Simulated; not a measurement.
# BSiNH (doublet): one geometry, many settings at a displaced geometry (v1)

Aim: run BSiNH (doublet) at one geometry under a spread of methods and options, and see what each costs and gives.

Computed with an electronic-structure code, Gaussian basis. Level: the settings change from run to run.

17 further runs of the same task are left out: 5 that didn't finish, 12 set aside as unsound or not needed.

### Step 1. What is computed

The geometry is a PBE0/def2-TZVP stationary point (not a proven minimum) with its atoms shifted at random (size 0.040 Å).

4 atoms, charge 0, spin multiplicity 2.

Atoms are counted from 1 here; the program's logs count them from 0.

Bond lengths: B1–N2 1.359 Å, B1–Si3 2.065 Å, N2–Si3 1.795 Å, N2–H4 1.002 Å. Angles: N2–B1–Si3 59.0°, B1–N2–Si3 80.5°, B1–N2–H4 141.6°, Si3–N2–H4 137.8°, B1–Si3–N2 40.5°.

### Step 2. HF/6-31G

Input file in.yaml:

```yaml
crystal:
  periodic: [false, false, false]
  atoms:
    - {symbol: B, position_ang: [-0.023296, -0.915639, 0.941446]}
    - {symbol: N, position_ang: [-0.024130, 0.442354, 0.896138]}
    - {symbol: Si, position_ang: [0.023834, 0.087051, -0.862766]}
    - {symbol: H, position_ang: [-0.078942, 1.248267, 1.489482]}
basis:
  gaussian: {orbitals: 6-31G, point_charges: [{charge: -1.00, position_ang: [4.644, -0.285, -0.170]}]}
magnetization: {spin_polarized: true, initial_magnetization: 1}
hamiltonian: {xc: hf}
output: {orbitals: {seedname: orbitals}}
```

Started as:

```bash
$ dft run in.yaml --threads 1 --pin off --events-out ev --progress --plain --max-ram 2393MiB
```

Standard output:

```text
Functional definition: HF
  name "HF"
  cite "Fock, Z. Phys. 61, 126 (1930) doi:10.1007/BF01340294"
  parent pbe
  exchange = exact_x
  correlation = 0
430 factors; integrals over basis functions are off by at most 2.0e-4 eV
mean field evaluation 1: about -10024.7281 eV, gradient 2.0e1 eV
mean field evaluation 2: about -10024.8166 eV, gradient 2.0e1 eV
mean field evaluation 4: about -10026.9629 eV, gradient 2.6e0 eV
mean field evaluation 8: about -10027.2362 eV, gradient 3.9e-1 eV
mean field evaluation 16: about -10027.2522 eV, gradient 2.5e-5 eV
mean field evaluation 32: about -10019.5523 eV, gradient 1.1e1 eV
mean field evaluation 64: about -10026.2364 eV, gradient 5.1e0 eV
mean field -10027.25215780 eV, -368.4947200837 hartree, gradient 3.0e-5 eV, S^2 0.800847; 0 other end points of the search recorded, 0 dependent functions left out
reference -10027.25215780 eV, -368.4947200837 hartree; 14, 13 occupied and 19, 20 virtual orbitals, 430 factors
Total energy: -10027.25215780 eV, -368.4947200837 hartree
```

Run time: 1.4 s. Hardware: 1 thread of AMD EPYC, shared host.

From the report: ⟨S²⟩ of the determinant 0.801 (pure doublet: 0.75).

### Step 3. NEVPT4(SD)(7,5)/STO-3G

Input file in.yaml:

```yaml
crystal:
  periodic: [false, false, false]
  atoms:
    - {symbol: B, position_ang: [-0.023296, -0.915639, 0.941446]}
    - {symbol: N, position_ang: [-0.024130, 0.442354, 0.896138]}
    - {symbol: Si, position_ang: [0.023834, 0.087051, -0.862766]}
    - {symbol: H, position_ang: [-0.078942, 1.248267, 1.489482]}
basis:
  gaussian: {orbitals: STO-3G}
magnetization: {spin_polarized: false, initial_magnetization: 1}
correlation: {method: fic_nevpt4_sd, electrons: all, active_space: {window: {electrons: 7, orbitals: 5}}}
```

Same command.

Standard output:

```text
Functional definition: HF
  name "HF"
  cite "Fock, Z. Phys. 61, 126 (1930) doi:10.1007/BF01340294"
  parent pbe
  exchange = exact_x
  correlation = 0
243 factors; integrals over basis functions are off by at most 8.3e-5 eV
mean field evaluation 1: about -9907.7862 eV, gradient 1.5e1 eV
mean field evaluation 2: about -9907.8374 eV, gradient 1.5e1 eV
mean field evaluation 4: about -9909.1276 eV, gradient 1.8e0 eV
mean field evaluation 8: about -9909.4762 eV, gradient 3.8e-1 eV
mean field evaluation 16: about -9909.4811 eV, gradient 6.8e-7 eV
mean field -9909.48112284 eV, -364.1667143768 hartree, gradient 6.8e-7 eV, S^2 0.750000; 1 other end points of the search recorded, 0 dependent functions left out
reference -9909.48112284 eV, -364.1667143768 hartree; 14, 13 occupied and 6, 7 virtual orbitals, 243 factors
state -9910.27081744 eV, -364.1957351181 hartree
state -9910.27081744 eV, -364.1957351181 hartree; corrected -9913.87900213 eV, -364.3283334597 hartree
Total energy: -9913.87900213 eV, -364.3283334597 hartree
```

Wall time 1.4 s (1 thread of AMD EPYC, shared host).

From the report: 50 determinants; active occupations 2.00, 2.00, 1.94, 1.01, 0.06.

### Step 4. CCSD(T) on ROHF/cc-pVDZ

Changes to in.yaml since step 3:

```diff
@@ -8,4 +8,5 @@
 basis:
-  gaussian: {orbitals: STO-3G}
+  gaussian: {orbitals: cc-pVDZ}
 magnetization: {spin_polarized: false, initial_magnetization: 1}
-correlation: {method: fic_nevpt4_sd, electrons: all, active_space: {window: {electrons: 7, orbitals: 5}}}
+correlation: {method: ccsd_t, electrons: outside_noble_gas}
+scf: {lower_state_search: off}
```

The command is unchanged.

Standard output:

```text
Functional definition: HF
  name "HF"
  cite "Fock, Z. Phys. 61, 126 (1930) doi:10.1007/BF01340294"
  parent pbe
  exchange = exact_x
  correlation = 0
these checks for a lower state are left out or cut short: stability, starts, cluster_reference, orbital_swaps, neighbouring_geometries, increment
498 factors; integrals over basis functions are off by at most 8.6e-4 eV
mean field evaluation 1: about -10026.3676 eV, gradient 3.0e1 eV
mean field evaluation 2: about -10026.4638 eV, gradient 3.0e1 eV
mean field evaluation 4: about -10028.8814 eV, gradient 2.8e0 eV
mean field evaluation 8: about -10029.0381 eV, gradient 9.9e-1 eV
mean field evaluation 16: about -10029.1524 eV, gradient 8.8e-5 eV
mean field -10029.15236132 eV, -368.5645512751 hartree, gradient 3.1e-6 eV, S^2 0.750000; 0 other end points of the search recorded, 0 dependent functions left out
7 core orbitals not correlated: weight in the atoms' cores, before any rotation towards them, 1.000 or more for the frozen orbitals, at most 0.000 for the correlated occupied ones
reference -10029.15236132 eV, -368.5645512751 hartree; 7, 6 occupied and 37, 38 virtual orbitals, 498 factors
second order -8.26157426 eV of doubles, -0.05303006 eV of singles
cycle   1  -8.62412985 eV  change   -3.1e-1 eV  update   9.9e-2
cycle   2  -8.95710882 eV  change   -3.3e-1 eV  update   3.8e-2
cycle   3  -9.05921464 eV  change   -1.0e-1 eV  update   2.3e-2
cycle   4  -9.05993228 eV  change   -7.2e-4 eV  update   1.2e-2
cycle   5  -9.06827863 eV  change   -8.3e-3 eV  update   7.4e-3
cycle   6  -9.07171980 eV  change   -3.4e-3 eV  update   4.2e-3
cycle   7  -9.07189116 eV  change   -1.7e-4 eV  update   1.7e-3
cycle   8  -9.07310442 eV  change   -1.2e-3 eV  update   8.8e-4
cycle   9  -9.07313628 eV  change   -3.2e-5 eV  update   3.9e-4
cycle  10  -9.07309181 eV  change    4.4e-5 eV  update   1.4e-4
cycle  11  -9.07312379 eV  change   -3.2e-5 eV  update   5.5e-5
cycle  12  -9.07309330 eV  change    3.0e-5 eV  update   2.3e-5
cycle  13  -9.07309579 eV  change   -2.5e-6 eV  update   1.2e-5
perturbative correction -0.39533276 eV, -0.0145282111 hartree
Total energy: -10038.62078988 eV, -368.9125096064 hartree
Checks for a lower state left out: stability, starts, cluster_reference, orbital_swaps, neighbouring_geometries, increment
```

Run time: 4.3 s. Hardware: 1 thread of AMD EPYC, shared host.

From the report: correlation -9.4684 eV; T1 0.035; largest double amplitude 0.06.

### Step 5. MRCISD+Q(3,8)/STO-3G

Changes to in.yaml since step 4:

```diff
@@ -8,5 +8,4 @@
 basis:
-  gaussian: {orbitals: cc-pVDZ}
+  gaussian: {orbitals: STO-3G}
 magnetization: {spin_polarized: false, initial_magnetization: 1}
-correlation: {method: ccsd_t, electrons: outside_noble_gas}
-scf: {lower_state_search: off}
+correlation: {method: fic_mrcisd_q, electrons: outside_noble_gas, active_space: {window: {electrons: 3, orbitals: 8}}}
```

Launched as before.

Standard output:

```text
Functional definition: HF
  name "HF"
  cite "Fock, Z. Phys. 61, 126 (1930) doi:10.1007/BF01340294"
  parent pbe
  exchange = exact_x
  correlation = 0
243 factors; integrals over basis functions are off by at most 8.3e-5 eV
mean field evaluation 1: about -9907.7862 eV, gradient 1.5e1 eV
mean field evaluation 2: about -9907.8374 eV, gradient 1.5e1 eV
mean field evaluation 4: about -9909.1276 eV, gradient 1.8e0 eV
mean field evaluation 8: about -9909.4762 eV, gradient 3.8e-1 eV
mean field evaluation 16: about -9909.4811 eV, gradient 6.8e-7 eV
mean field -9909.48112284 eV, -364.1667143768 hartree, gradient 6.8e-7 eV, S^2 0.750000; 1 other end points of the search recorded, 0 dependent functions left out
reference -9909.48112284 eV, -364.1667143768 hartree; 14, 13 occupied and 6, 7 virtual orbitals, 243 factors
state -9910.37322660 eV, -364.1994985852 hartree
contracted CI cycle   1: correlation 0.00000000 eV, 0.0000000000 hartree, residual 1.28e1 eV
contracted CI cycle   2: correlation -3.05352545 eV, -0.1122149904 hartree, residual 2.98e0 eV
contracted CI cycle   3: correlation -3.29034321 eV, -0.1209178826 hartree, residual 9.97e-1 eV
contracted CI cycle   4: correlation -3.31826151 eV, -0.1219438614 hartree, residual 2.71e-1 eV
contracted CI cycle   5: correlation -3.32020811 eV, -0.1220153975 hartree, residual 8.05e-2 eV
contracted CI cycle   6: correlation -3.32036961 eV, -0.1220213325 hartree, residual 2.15e-2 eV
contracted CI cycle   7: correlation -3.32038208 eV, -0.1220217910 hartree, residual 6.49e-3 eV
contracted CI cycle   8: correlation -3.32038322 eV, -0.1220218327 hartree, residual 2.04e-3 eV
contracted CI cycle   9: correlation -3.32038334 eV, -0.1220218369 hartree, residual 5.93e-4 eV
state -9910.37322660 eV, -364.1994985852 hartree; corrected -9913.99718022 eV, -364.3326764246 hartree
Total energy: -9913.99718022 eV, -364.3326764246 hartree
```

It took 2.1 s on 1 thread of AMD EPYC, shared host; peak memory 0.25 GiB.

From the report: 224 determinants; active occupations 1.92, 1.00, 0.06, 0.01, 0.00, 0.00, 0.00, 0.00.

### Step 6. CCSD(T) on UHF/cc-pVDZ

Input file in.yaml:

```yaml
crystal:
  periodic: [false, false, false]
  atoms:
    - {symbol: B, position_ang: [-0.023296, -0.915639, 0.941446]}
    - {symbol: N, position_ang: [-0.024130, 0.442354, 0.896138]}
    - {symbol: Si, position_ang: [0.023834, 0.087051, -0.862766]}
    - {symbol: H, position_ang: [-0.078942, 1.248267, 1.489482]}
basis:
  gaussian: {orbitals: cc-pVDZ}
magnetization: {spin_polarized: true, initial_magnetization: 1}
correlation: {method: ccsd_t, electrons: all}
scf: {lower_state_search: light}
```

Same command.

Standard output:

```text
Functional definition: HF
  name "HF"
  cite "Fock, Z. Phys. 61, 126 (1930) doi:10.1007/BF01340294"
  parent pbe
  exchange = exact_x
  correlation = 0
498 factors; integrals over basis functions are off by at most 8.6e-4 eV
mean field evaluation 1: about -10026.3690 eV, gradient 2.2e1 eV
mean field evaluation 2: about -10026.4666 eV, gradient 2.2e1 eV
mean field evaluation 4: about -10029.0398 eV, gradient 2.8e0 eV
mean field evaluation 8: about -10029.2878 eV, gradient 4.3e-1 eV
mean field evaluation 16: about -10029.3042 eV, gradient 2.1e-5 eV
mean field evaluation 32: about -10029.3042 eV, gradient 2.6e-2 eV
mean field evaluation 64: about -10029.2977 eV, gradient 1.8e-1 eV
mean field evaluation 96: about -10028.0641 eV, gradient 9.1e-3 eV
mean field evaluation 128: about -10026.2981 eV, gradient 9.4e-1 eV
mean field evaluation 160: about -10026.5957 eV, gradient 2.3e-1 eV
mean field evaluation 192: about -10026.6030 eV, gradient 1.3e-1 eV
mean field -10029.30419498 eV, -368.5701310589 hartree, gradient 2.6e-6 eV, S^2 0.813889; 6 other end points of the search recorded, 0 dependent functions left out
determinant -10029.30419498 eV, -368.5701310589 hartree, with singles and doubles -10038.50966080 eV, -368.9084256883 hartree
determinant -10028.06408096 eV, -368.5245577093 hartree, with singles and doubles -10036.94729379 eV, -368.8510097597 hartree
determinant -10027.51695907 eV, -368.5044513506 hartree, with singles and doubles -10036.01082001 eV, -368.8165949830 hartree
determinant -10026.34766205 eV, -368.4614804778 hartree, with singles and doubles -10035.49668267 eV, -368.7977007840 hartree
reference -10029.30419498 eV, -368.5701310589 hartree; 14, 13 occupied and 37, 38 virtual orbitals, 498 factors
second order -8.43242625 eV of doubles, -0.00000000 eV of singles
cycle   1  -9.20559441 eV  change   -1.3e-4 eV  update   1.8e-3
cycle   2  -9.20605238 eV  change   -4.6e-4 eV  update   1.2e-3
cycle   3  -9.20583766 eV  change    2.1e-4 eV  update   6.2e-4
cycle   4  -9.20611871 eV  change   -2.8e-4 eV  update   3.5e-4
cycle   5  -9.20675962 eV  change   -6.4e-4 eV  update   1.8e-4
cycle   6  -9.20677552 eV  change   -1.6e-5 eV  update   1.2e-4
cycle   7  -9.20658421 eV  change    1.9e-4 eV  update   5.6e-5
cycle   8  -9.20656219 eV  change    2.2e-5 eV  update   1.5e-5
perturbative correction -0.39332657 eV, -0.0144544848 hartree
Total energy: -10038.90408374 eV, -368.9229204637 hartree
```

Wall time 32 s (1 thread of AMD EPYC, shared host).

From the report: ⟨S²⟩ of the determinant 0.814 (pure doublet: 0.75); correlation -9.5999 eV; T1 0.018; largest double amplitude 0.06.

(Continued in part 2 of 2.)
